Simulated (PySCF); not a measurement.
**C2H3F: fields and orbitals**

For C2H3F, the scripts below analyse its density (charges, bond critical points, surface potential), see where an electron leaves and enters and measure its response to a uniform field.

Computed with PySCF 2.14.0. Level: levels as typed in each script, gas phase, geometry from GFN2-xTB.

## (1) Starting geometry

6 atoms, charge 0, spin multiplicity 1.

Bond lengths: F1–C2 1.342 Å, C2–C3 1.314 Å, C2–H4 1.081 Å, C3–H5 1.073 Å, C3–H6 1.075 Å. Angles: F1–C2–C3 122.0°, F1–C2–H4 111.5°, C3–C2–H4 126.5°, C2–C3–H5 120.6°, C2–C3–H6 121.4°, H5–C3–H6 118.0°.

Geometry (Å):

```
atom     x (Å)     y (Å)    z (Å)
  F1   1.14950  -0.22511  0.00000
  C2  -0.01913   0.43421  0.00000
  C3  -1.17326  -0.19494  0.00000
  H4   0.12918   1.50455  0.00000
  H5  -2.09462   0.35495  0.00000
  H6  -1.22571  -1.26911  0.00000
```

## (2) Density, bond paths and surface potential (wB97X/def2-tzvp)

input.py reads:

```python
import numpy as np
from pyscf import gto, scf, dft
from pyscf.scf import atom_ks, atom_hf
from scipy.linalg import block_diag

def solve(mol, dm0=None, hcore=None):
    mf = (dft.UKS if mol.spin else dft.RKS)(mol, xc='wb97x')
    mf.grids.level = 3
    mf = mf.density_fit(auxbasis='def2-universal-jkfit')
    mf.conv_tol, mf.max_cycle = 1e-8, 80
    if hcore is not None:
        mf.get_hcore = lambda *args: hcore
    mf.kernel(dm0)
    if not mf.converged:
        mf = mf.newton().run(mf.mo_coeff, mf.mo_occ, max_cycle=30)
    assert mf.converged, 'SCF not converged'
    return mf

mol = gto.M(atom='''
F      1.14950    -0.22511     0.00000
C     -0.01913     0.43421     0.00000
C     -1.17326    -0.19494     0.00000
H      0.12918     1.50455     0.00000
H     -2.09462     0.35495     0.00000
H     -1.22571    -1.26911     0.00000
''', basis='def2-tzvp', charge=0, spin=0, verbose=4)
mf = solve(mol)
mf.analyze()
# spherically averaged free atoms, for the promolecule
atm = atom_ks.get_atm_nrks(mol, xc='wb97x')
pro = block_diag(*[(atm[a[0]][2] * atm[a[0]][3]) @ atm[a[0]][2].T for a in mol._atom])
np.savez('result.npz', e=mf.e_tot, c=mf.mo_coeff, occ=mf.mo_occ, eps=mf.mo_energy, pro=pro, dip=mf.dip_moment(verbose=0), s2=mf.spin_square()[0])
```

On the command line:

```bash
> OMP_NUM_THREADS=1 python input.py
```

## (4) Removing and adding an electron (wB97X/def2-tzvp)

input.py reads:

```python
import numpy as np
from pyscf import gto, scf, dft
from pyscf.scf import atom_ks, atom_hf
from scipy.linalg import block_diag

def solve(mol, dm0=None, hcore=None):
    mf = (dft.UKS if mol.spin else dft.RKS)(mol, xc='wb97x')
    mf.grids.level = 3
    mf = mf.density_fit(auxbasis='def2-universal-jkfit')
    mf.conv_tol, mf.max_cycle = 1e-8, 80
    if hcore is not None:
        mf.get_hcore = lambda *args: hcore
    mf.kernel(dm0)
    if not mf.converged:
        mf = mf.newton().run(mf.mo_coeff, mf.mo_occ, max_cycle=30)
    assert mf.converged, 'SCF not converged'
    return mf

mol = gto.M(atom='''
F      1.14950    -0.22511     0.00000
C     -0.01913     0.43421     0.00000
C     -1.17326    -0.19494     0.00000
H      0.12918     1.50455     0.00000
H     -2.09462     0.35495     0.00000
H     -1.22571    -1.26911     0.00000
''', basis='def2-tzvp', charge=0, spin=0, verbose=4)
mf = solve(mol)
out = dict(e0=mf.e_tot, dm0=mf.make_rdm1(), c=mf.mo_coeff, occ=mf.mo_occ, eps=mf.mo_energy)
for name, dq, spin in [('cation', 1, 1)]:
    ion = mol.copy().set(charge=mol.charge + dq, spin=spin).build()
    mi = solve(ion)
    if spin and dq > 0 and mol.nao < 130:
        c, _, stable, _ = mi.stability(return_status=True)
        if not stable:
            mi = solve(ion, mi.make_rdm1(c, mi.mo_occ))
    print(name, 'vertical energy change / eV', (mi.e_tot - mf.e_tot) * 27.211386)
    out.update({'e_' + name: mi.e_tot, 'dm_' + name: mi.make_rdm1(), 's2_' + name: mi.spin_square()[0], 'eps_' + name: mi.mo_energy, 'occ_' + name: mi.mo_occ})
# spherically averaged free atoms, for the promolecule
atm = atom_ks.get_atm_nrks(mol, xc='wb97x')
pro = block_diag(*[(atm[a[0]][2] * atm[a[0]][3]) @ atm[a[0]][2].T for a in mol._atom])
np.savez('result.npz', pro=pro, **out)
```

## (6) Response to an electric field (wB97X/def2-tzvp)

input.py reads:

```python
import numpy as np
from pyscf import gto, scf, dft
from pyscf.scf import atom_ks, atom_hf
from scipy.linalg import block_diag

def solve(mol, dm0=None, hcore=None):
    mf = (dft.UKS if mol.spin else dft.RKS)(mol, xc='wb97x')
    mf.grids.level = 3
    mf = mf.density_fit(auxbasis='def2-universal-jkfit')
    mf.conv_tol, mf.max_cycle = 1e-8, 80
    if hcore is not None:
        mf.get_hcore = lambda *args: hcore
    mf.kernel(dm0)
    if not mf.converged:
        mf = mf.newton().run(mf.mo_coeff, mf.mo_occ, max_cycle=30)
    assert mf.converged, 'SCF not converged'
    return mf

mol = gto.M(atom='''
F      1.14950    -0.22511     0.00000
C     -0.01913     0.43421     0.00000
C     -1.17326    -0.19494     0.00000
H      0.12918     1.50455     0.00000
H     -2.09462     0.35495     0.00000
H     -1.22571    -1.26911     0.00000
''', basis='def2-tzvp', charge=0, spin=0, verbose=4)
field = np.array([0.004, 0.0, 0.0])  # atomic units
mol.set_common_orig(mol.atom_charges() @ mol.atom_coords() / mol.atom_charges().sum())
mf = solve(mol)
out = dict(dm0=mf.make_rdm1(), d0=mf.dip_moment(unit='AU'), e0=mf.e_tot)
for name, sign in (('p', 1), ('m', -1)):
    h = mf.get_hcore() + sign * np.einsum('x,xij->ij', field, mol.intor('int1e_r'))
    mi = solve(mol, mf.make_rdm1(), h)
    out.update({'dm' + name: mi.make_rdm1(), 'd' + name: mi.dip_moment(unit='AU'), 'e' + name: mi.e_tot})
# spherically averaged free atoms, for the promolecule
atm = atom_ks.get_atm_nrks(mol, xc='wb97x')
pro = block_diag(*[(atm[a[0]][2] * atm[a[0]][3]) @ atm[a[0]][2].T for a in mol._atom])
np.savez('result.npz', pro=pro, **out)
```

(Steps that only read results are left out.)

What does the calculation give? Wanted: dipole moment; HOMO, LUMO; vertical ionisation energy; polarisability along the field.

As calculated:

```
                                        quantity            value
                 dipole moment (wB97X/def2-tzvp)           1.41 D
                    HOMO, LUMO (wB97X/def2-tzvp)  -10.19, 2.52 eV
    vertical ionisation energy (wB97X/def2-tzvp)         10.40 eV
polarisability along the field (wB97X/def2-tzvp)       32.6 bohr³
```

At wB97X/def2-tzvp: The highest Hirshfeld charge is on H4 (+0.07 e), the lowest on C3 (−0.14 e). Against the measured dipole moment of C2H3F, 1.43 D (NIST CCCBDB Release 22 (SRD 101), experimental dipoles), the calculated 1.41 D is off by -0.02 D. The geometry is from GFN2-xTB, and vibration is left out. The ionisation energy from two SCF runs, 10.40 eV, lies 0.2 eV above −ε(HOMO) = 10.19 eV of the same level, wB97X/def2-tzvp. All values hold at the given geometry, in the gas phase.

**Sources of the measured values.**

From NIST CCCBDB Release 22 (SRD 101), experimental dipoles, for the gas of C2H3F: dipole moment 1.43 D.

Time and hardware: 3 timed runs behind this (inputs of 6 atoms) took 10 to 65 s of wall time each, on one thread of Intel Xeon Platinum 8259CL (Skylake/Cascade Lake). The hosts were shared with other jobs.
